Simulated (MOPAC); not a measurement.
MOPAC input (PM3):

```
PM3 FORCE THERMO(298,298) PRECISE LET CHARGE=-1 GEO-OK AUX(PRECISION=9) THREADS=1
C3H7O

O     0.19624300 1   -0.60835156 1   -0.59604716 1
C    -0.00471298 1    0.75116953 1   -0.37165764 1
C     1.14529173 1   -1.14779254 1    0.29422734 1
C    -1.26058777 1    1.07342675 1    0.32274675 1
H     0.16605198 1    1.25850276 1   -1.32489629 1
H     1.25379931 1   -2.20003131 1    0.00387433 1
H     2.12214060 1   -0.65208183 1    0.22546309 1
H     0.81462416 1   -1.09935798 1    1.34034844 1
H    -2.20612309 1    0.81805856 1   -0.20620665 1
H    -1.33512479 1    0.56548035 1    1.29841575 1
H    -1.31853823 1    2.15571047 1    0.51443368 1
```

Output:

```
 *******************************************************************************
 **                                                                           **
 **                              MOPAC v23.2.5                                **
 **                                                                           **
 *******************************************************************************
 ** MOPAC's Digital Object Identifier: https://doi.org/10.5281/zenodo.6511958 **
 **                                                                           **
 ** Please cite the open-source release paper for use of this MOPAC version:  **
 ** J. E. Moussa and J. J. P. Stewart (2026)                                  **
 ** MOPAC: An open-source semiempirical molecular orbital program             **
 ** J. Open Source Softw., 11(119), 8025, https://doi.org/10.21105/joss.08025 **
 *******************************************************************************

                              PM3 CALCULATION RESULTS

 *******************************************************************************
 *  PM3        - The PM3 Hamiltonian to be used
 *  GEO-OK     - OVERRIDE INTERATOMIC DISTANCE AND OTHER SAFETY CHECKS
 *
 *
 *
 *                 CHARGE ON SYSTEM = -1
 *
 *
 *
 *  LET        - OVERRIDE SOME SAFETY CHECKS
 *  PRECISE    - TIGHTER CRITERIA TO BE USED
 *  FORCE      - FORCE CALCULATION SPECIFIED
 *  AUX        - OUTPUT AUXILIARY INFORMATION
 *  THERMO     - THERMODYNAMIC QUANTITIES TO BE CALCULATED
 *******************************************************************************
PM3 FORCE THERMO(298,298) PRECISE LET CHARGE=-1 GEO-OK AUX(PRECISION=9) THREADS=1
 C3H7O

   ATOM   CHEMICAL          X               Y               Z
  NUMBER   SYMBOL      (ANGSTROMS)     (ANGSTROMS)     (ANGSTROMS)

     1       O          0.19624300  *  -0.60835156  *  -0.59604716  *
     2       C         -0.00471298  *   0.75116953  *  -0.37165764  *
     3       C          1.14529173  *  -1.14779254  *   0.29422734  *
     4       C         -1.26058777  *   1.07342675  *   0.32274675  *
     5       H          0.16605198  *   1.25850276  *  -1.32489629  *
     6       H          1.25379931  *  -2.20003131  *   0.00387433  *
     7       H          2.12214060  *  -0.65208183  *   0.22546309  *
     8       H          0.81462416  *  -1.09935798  *   1.34034844  *
     9       H         -2.20612309  *   0.81805856  *  -0.20620665  *
    10       H         -1.33512479  *   0.56548035  *   1.29841575  *
    11       H         -1.31853823  *   2.15571047  *   0.51443368  *

          CARTESIAN COORDINATES

    NO.       ATOM           X           Y           Z

     1         O          0.1962     -0.6084     -0.5960
     2         C         -0.0047      0.7512     -0.3717
     3         C          1.1453     -1.1478      0.2942
     4         C         -1.2606      1.0734      0.3227
     5         H          0.1661      1.2585     -1.3249
     6         H          1.2538     -2.2000      0.0039
     7         H          2.1221     -0.6521      0.2255
[...]
 VIBRATION         23   23A           ATOM PAIR      ENERGY CONTRIBUTION    RADIAL
 FREQUENCY          3009.89         C  3 -- H  8         +56.0% ( 77.4%)     97.6%
 TRANSITION DIPOLE   0.4434         C  3 -- H  7         +39.9% ( 65.3%)     95.3%
 TRAVEL (Ang.)       0.2102         C  3 -- H  6          +1.6% ( 13.2%)     15.7%
 REDUCED MASS        0.5069         O  1 -- C  3          +1.0% ( 10.5%)      0.0%
 EFFECTIVE MASS      1.5233
 FORCE CONSTANT      2.7055

 VIBRATION         24   24A           ATOM PAIR      ENERGY CONTRIBUTION    RADIAL
 FREQUENCY          3017.54         C  4 -- H 10         +47.5% ( 70.7%)     97.4%
 TRANSITION DIPOLE   0.6556         C  4 -- H 11         +37.1% ( 62.5%)     96.5%
 TRAVEL (Ang.)       0.2377         C  2 -- H  5         +12.8% ( 36.7%)     99.7%
 REDUCED MASS        0.3955         C  4 -- H  9          +1.1% ( 10.7%)      7.1%
 EFFECTIVE MASS      1.4845
 FORCE CONSTANT      2.1215

 VIBRATION         25   25A           ATOM PAIR      ENERGY CONTRIBUTION    RADIAL
 FREQUENCY          3033.89         C  3 -- H  6         +60.4% ( 80.2%)     98.5%
 TRANSITION DIPOLE   0.5313         C  3 -- H  7         +26.2% ( 52.7%)     90.7%
 TRAVEL (Ang.)       0.2143         C  3 -- H  8         +12.2% ( 36.0%)     77.7%
 REDUCED MASS        0.4839         O  1 -- C  3          +1.1% ( 11.0%)      1.2%
 EFFECTIVE MASS      1.5310
 FORCE CONSTANT      2.6243

 VIBRATION         26   26A           ATOM PAIR      ENERGY CONTRIBUTION    RADIAL
 FREQUENCY          3101.18         C  3 -- H  6         +37.3% ( 58.8%)     98.3%
 TRANSITION DIPOLE   0.4120         C  3 -- H  7         +32.2% ( 54.6%)     98.1%
 TRAVEL (Ang.)       0.2591         C  3 -- H  8         +29.2% ( 52.0%)     97.8%
 REDUCED MASS        0.3239         C  4 -- H 11          +0.5% (  6.8%)     98.9%
 EFFECTIVE MASS      1.1113
 FORCE CONSTANT      1.8351

 VIBRATION         27   27A           ATOM PAIR      ENERGY CONTRIBUTION    RADIAL
 FREQUENCY          3106.60         C  4 -- H 11         +51.8% ( 69.3%)     99.1%
 TRANSITION DIPOLE   0.5780         C  4 -- H 10         +36.3% ( 58.0%)     97.5%
 TRAVEL (Ang.)       0.2354         C  4 -- H  9         +10.5% ( 31.2%)     88.8%
 REDUCED MASS        0.3916         C  3 -- H  6          +0.5% (  6.6%)     98.8%
 EFFECTIVE MASS      1.1570
 FORCE CONSTANT      2.2267

      SYMMETRY NUMBER FOR POINT-GROUP C1  =  1

          SYSTEM IS A GROUND STATE

 C3H7O

          MOLECULE IS NOT LINEAR

          THERE ARE 27 GENUINE VIBRATIONS IN THIS SYSTEM
          THIS THERMODYNAMICS CALCULATION IS LIMITED TO
          MOLECULES WHICH HAVE NO INTERNAL ROTATIONS

                    CALCULATED THERMODYNAMIC PROPERTIES
                                          *
   TEMP. (K)   PARTITION FUNCTION   H.O.F.    ENTHALPY  HEAT CAPACITY ENTROPY
                                   KCAL/MOL   CAL/MOLE    CAL/K/MOL  CAL/K/MOL

 298.00  VIB.     0.1836D+02                  1998.6910    13.0465    12.4907
         ROT.     0.4093D+05                   888.2803     2.9808    24.0842
         INT.     0.7517D+06                  2886.9713    16.0273    36.5748
         TRA.     0.4391D+27                  1480.4672     4.9680    38.1474
         TOT.                      -19.555    4367.4385    20.9953    74.7222

   *: NOTE: HEATS OF FORMATION ARE RELATIVE TO THE
            ELEMENTS IN THEIR STANDARD STATE AT 298K
              (=  Standard Enthalpy of Formation).

            Hvib:  Zero-point energy is not included.
                   frequencies of less than zero cm-1 are not included.
            Hrot = (3/2)RT
            Htra = (3/2)RT + pV = (5/2)RT

            Heat capacity is Cp, not Cv

          For more information, see: HTTP://OpenMOPAC.net/Manual/thermochemistry.html

           FORCE CONSTANT IN CARTESIAN COORDINATES (Millidynes/A)

    ATOM   CHEMICAL       X               Y               Z
   NUMBER   SYMBOL  FORCE CONSTANT  FORCE CONSTANT  FORCE CONSTANT

      1       O        6.549463        5.939595        1.089673
      2       C        8.051628        2.613233        8.224290
      3       C        8.533554        8.320641        7.913879
      4       C        8.380515        6.997310        8.369324
      5       H        0.997832        1.475534        3.352355
      6       H        5.099922        0.751384        0.648650
      7       H        1.107436        1.805783        3.537661
      8       H        0.951963        1.668870        3.818344
      9       H        0.843506        4.150027        1.138204
     10       H        1.117204        2.538946        2.865896
     11       H        5.114216        0.716760        0.722321

 **********************
 *                    *
 * JOB ENDED NORMALLY *
 *                    *
 **********************

 == MOPAC DONE ==
```

The dipole moment of an ion depends on the origin.
